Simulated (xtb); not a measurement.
xtb input (GFN2-xTB):

```bash
xtb mol.xyz --gfn 2 --ohess tight --chrg 1 --uhf 1
```
mol.xyz:
```
3

C     -0.00728347     0.00594963     0.02267470
H     -1.12675858    -0.01421389     0.03951261
H      1.10925187     0.02891749    -0.04597602
```

Output:

```
-----------------------------------------------------------
     |                   =====================                   |
     |                           x T B                           |
     |                   =====================                   |
     |                         S. Grimme                         |
     |          Mulliken Center for Theoretical Chemistry        |
     |                    University of Bonn                     |
      -----------------------------------------------------------

   xtb is free software: you can redistribute it and/or modify it under
   the terms of the GNU Lesser General Public License as published by
   the Free Software Foundation, either version 3 of the License, or
   (at your option) any later version.

   xtb is distributed in the hope that it will be useful,
   but WITHOUT ANY WARRANTY; without even the implied warranty of
   MERCHANTABILITY or FITNESS FOR A PARTICULAR PURPOSE.  See the
   GNU Lesser General Public License for more details.

   Cite this work as:
   * C. Bannwarth, E. Caldeweyher, S. Ehlert, A. Hansen, P. Pracht,
     J. Seibert, S. Spicher, S. Grimme, WIREs Comput. Mol. Sci., 2020, 11,
     e01493. DOI: 10.1002/wcms.1493

   for GFN2-xTB:
   * C. Bannwarth, S. Ehlert and S. Grimme., J. Chem. Theory Comput., 2019,
     15, 1652-1671. DOI: 10.1021/acs.jctc.8b01176
   for GFN1-xTB:
   * S. Grimme, C. Bannwarth, P. Shushkov, J. Chem. Theory Comput., 2017,
     13, 1989-2009. DOI: 10.1021/acs.jctc.7b00118
   for GFN0-xTB:
   * P. Pracht, E. Caldeweyher, S. Ehlert, S. Grimme, ChemRxiv, 2019, preprint.
     DOI: 10.26434/chemrxiv.8326202.v1
   for GFN-FF:
   * S. Spicher and S. Grimme, Angew. Chem. Int. Ed., 2020, 59, 15665-15673.
     DOI: 10.1002/anie.202004239

   for ALPB and GBSA implicit solvation:
   * S. Ehlert, M. Stahn, S. Spicher, S. Grimme, J. Chem. Theory Comput.,
     2021, 17, 4250-4261. DOI: 10.1021/acs.jctc.1c00471

   for ddCOSMO and CPCM-X implicit solvation:
   * M. Stahn, S. Ehlert, S. Grimme, J. Phys. Chem. A,
     2023, XX, XXXX-XXXX. DOI: 10.1021/acs.jpca.3c04382

   for DFT-D4:
   * E. Caldeweyher, C. Bannwarth and S. Grimme, J. Chem. Phys., 2017,
     147, 034112. DOI: 10.1063/1.4993215
   * E. Caldeweyher, S. Ehlert, A. Hansen, H. Neugebauer, S. Spicher,
     C. Bannwarth and S. Grimme, J. Chem. Phys., 2019, 150, 154122.
     DOI: 10.1063/1.5090222
   * E. Caldeweyher, J.-M. Mewes, S. Ehlert and S. Grimme, Phys. Chem. Chem. Phys.
     2020, 22, 8499-8512. DOI: 10.1039/D0CP00502A

   for sTDA-xTB:
   * S. Grimme and C. Bannwarth, J. Chem. Phys., 2016, 145, 054103.
     DOI: 10.1063/1.4959605

   in the mass-spec context:
   * V. Asgeirsson, C. Bauer and S. Grimme, Chem. Sci., 2017, 8, 4879.
[...]
     1   6 C    1.648 --     2 H    0.824     3 H    0.824
     2   1 H    0.839 --     1 C    0.824
     3   1 H    0.839 --     1 C    0.824
 ---------------------------------------------------------------------------

Topologies differ in total number of bonds
Writing topology from bond orders to xtbtopo.mol

molecular dipole:
                 x           y           z       tot (Debye)
 q only:       -0.016       0.013       0.010
   full:       -0.016       0.013       0.010       0.058
molecular quadrupole (traceless):
                xx          xy          yy          xz          yz          zz
 q only:        3.529       0.102      -1.768      -0.203      -0.004      -1.762
  q+dip:        5.213       0.151      -2.611      -0.299      -0.006      -2.602
   full:        3.523       0.102      -1.764      -0.202      -0.004      -1.758

           -------------------------------------------------
          |                Geometry Summary                 |
           -------------------------------------------------

      molecular mass/u    :       14.0266174
   center of mass at/Å    :       -0.0082635       0.0068846       0.0054004
  moments of inertia/u·Å² :        0.7170164E-10   0.2492479E+01   0.2492479E+01
rotational constants/cm⁻¹ :        0.2351081E+12   0.6763400E+01   0.6763400E+01

           -------------------------------------------------
          |               Frequency Printout                |
Molecule has the following symmetry elements: (i) (Cinf) (C2) 2*(sigma)
It seems to be the Dinfh point group
           -------------------------------------------------
 vibrational frequencies (cm⁻¹)
eigval :        0.00     0.00     0.00     0.00     0.00   664.87
eigval :      664.88  2632.30  2784.83
 reduced masses (amu)
   1:  1.01   2:  1.01   3: 10.43   4: 10.43   5: 10.43   6:  2.59   7:  2.59   8:  1.01
   9:  2.59
 IR intensities (km·mol⁻¹)
   1:  0.00   2:  0.00   3: 69.51   4: 69.49   5: 69.49   6:157.64   7:157.64   8:  0.00
   9:604.66
 Raman intensities (Ä⁴*amu⁻¹)
   1:  0.00   2:  0.00   3:  0.00   4:  0.00   5:  0.00   6:  0.00   7:  0.00   8:  0.00
   9:  0.00
 output can be read by thermo (or use thermo option).
 writing <g98.out> molden fake output.
 recommended (thermochemical) frequency scaling factor: 1.0
           -------------------------------------------------
          |             Thermodynamic Functions             |
           -------------------------------------------------

din symmetry found (for desy threshold:  0.10E+00) used in thermo

          ...................................................
          :                      SETUP                      :
          :.................................................:
          :  # frequencies                           4      :
          :  # imaginary freq.                       0      :
          :  linear?                              true      :
          :  only rotor calc.                    false      :
          :  symmetry                              din      :
          :  rotational number                       2      :
          :  scaling factor                  1.0000000      :
          :  rotor cutoff                   50.0000000 cm⁻¹ :
          :  imag. cutoff                  -20.0000000 cm⁻¹ :
          :.................................................:

    mode    ω/cm⁻¹     T·S(HO)/kcal·mol⁻¹    T·S(FR)/kcal·mol⁻¹   T·S(vib)
   ------------------------------------------------------------------------
   ------------------------------------------------------------------------

   temp. (K)  partition function   enthalpy   heat capacity  entropy
                                   cal/mol     cal/K/mol   cal/K/mol   J/K/mol
 298.15  VIB   1.09                  160.180      1.797      0.701
         ROT   15.3                  592.502      1.987      7.411
         INT   16.6                  752.682      3.785      8.112
         TR   0.508E+26             1481.254      4.968     33.848
         TOT                        2233.9355     8.7529    41.9598   175.5597

       T/K    H(0)-H(T)+PV         H(T)/Eh          T*S/Eh         G(T)/Eh
   ------------------------------------------------------------------------
    298.15    0.356000E-02    0.189305E-01    0.199364E-01   -0.100593E-02
   ------------------------------------------------------------------------

         :::::::::::::::::::::::::::::::::::::::::::::::::::::
         ::                  THERMODYNAMIC                  ::
         :::::::::::::::::::::::::::::::::::::::::::::::::::::
         :: total free energy          -2.373251975541 Eh   ::
         ::.................................................::
         :: total energy               -2.372246047571 Eh   ::
         :: zero point energy           0.015370507868 Eh   ::
         :: G(RRHO) w/o ZPVE           -0.016376435838 Eh   ::
         :: G(RRHO) contrib.           -0.001005927970 Eh   ::
         :::::::::::::::::::::::::::::::::::::::::::::::::::::

optimized geometry written to: xtbopt.xyz

           -------------------------------------------------
          | TOTAL ENERGY               -2.372246047571 Eh   |
          | TOTAL ENTHALPY             -2.353315536842 Eh   |
          | TOTAL FREE ENERGY          -2.373251975541 Eh   |
          | GRADIENT NORM               0.000001043590 Eh/α |
          | HOMO-LUMO GAP               0.000000001690 eV   |
           -------------------------------------------------

------------------------------------------------------------------------
------------------------------------------------------------------------
Note: The following floating-point exceptions are signalling: IEEE_DENORMAL
normal termination of xtb
 total:
 SCF:
 ANC optimizer:
 analytical hessian:
```

From this nearly linear start, GFN2-xTB ends at linear CH2+, with the unpaired electron shared equally between two degenerate π orbitals (hence the zero gap and the degenerate bend). The real ion is bent in its ground state, the lower Renner–Teller component of the linear ²Πu state. The frequencies and thermochemistry above belong to the linear, fractionally occupied structure.
